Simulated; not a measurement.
Property card for TaAl3

TaAl$_{3}$:
```
CELL_PARAMETERS angstrom
     -1.91452     1.91452     4.25120
      1.91452    -1.91452     4.25120
      1.91452     1.91452    -4.25120
ATOMIC_POSITIONS crystal
  Ta 0.00000 0.00000 0.00000
  Al 0.50000 0.50000 0.00000
  Al 0.75000 0.25000 0.50000
  Al 0.25000 0.75000 0.50000
```

Space group I4/mmm (No. 139); conventional cell a = 3.829 Å, b = 3.829 Å, c = 8.502 Å, α = 90.00°, β = 90.00°, γ = 90.00°.

Method: PBEsol in a plane-wave PAW code. The cell and atoms are relaxed at this level. Other levels are named where they apply.

### Cell and energy

| Property | Value |
|---|---|
| Volume per atom | 15.58 Å³ |
| Density | 6.98 g/cm³ |
| Formation energy from the elements (no fitted shifts) | -0.32 eV/atom |

### Electronic structure

| Item | Value |
|---|---|
| Electronic character | metallic (no gap) |
| Density of states at the Fermi level | 0.17 states/eV per atom (mean over ±0.08 eV) |
| Gap with spin–orbit coupling | none (metallic) |

### Mechanics

| Property | Result |
|---|---|
| Bulk modulus (Birch–Murnaghan fit) | 138 GPa |
| Pressure derivative B′ | 4.0 |
| Elastic constants (relaxed ions, GPa) | C11 = 259, C12 = 102, C13 = 58.9, C33 = 289, C44 = 110, C66 = 142 |
| Mechanical stability | stable (all eigenvalues of C positive) |
| Hill bulk and shear moduli | 139 and 110 GPa |
| Young's modulus | 260 GPa |
| Poisson's ratio | 0.19 |
| Debye temperature from the elastic constants | 521 K |

### Phonons

| Property | Result |
|---|---|
| Highest zone-centre frequency | 360 cm^-1 |
| Zone-centre stability | no imaginary mode at Γ |

Measured values beside these (the calculation is for a static lattice, so differences also hold thermal and zero-point effects unless the basis says static lattice):

```tsv
quantity	measured	PBEsol	basis and source
ΔH_f (eV/atom)	-0.31	-0.32	room temperature; 298 K; as given in Amanda Wang, Ryan Kingsbury, Matthew McDermott et al., Scientific Reports (2021), doi:10.1038/s41598-021-94550-5
```

The workflow started from a Materials Project entry (that database holds measured and hypothetical structures alike); the Crystallography Open Database files this formula in space group No. 139, but the cells were not matched. Whether it is the stable phase at ambient conditions was not checked. Symmetry was held in the PBEsol relaxation. No spin polarisation was allowed. As this level gives no gap, shear constants depend on the k-mesh and smearing (Fermi–Dirac, 0.1 eV here). As this level gives no gap, phonon frequencies hold no LO–TO term and depend on the k-mesh and smearing (Fermi–Dirac, 0.1 eV here). Axis ratios of metals converge slowly with the k-mesh, so a and c are less sure than the volume. The references are the lowest solids computed at this level, not always the standard phases. Spin–orbit coupling is left out wherever it is not named.

Potentials: the later of the program's two PAW sets.
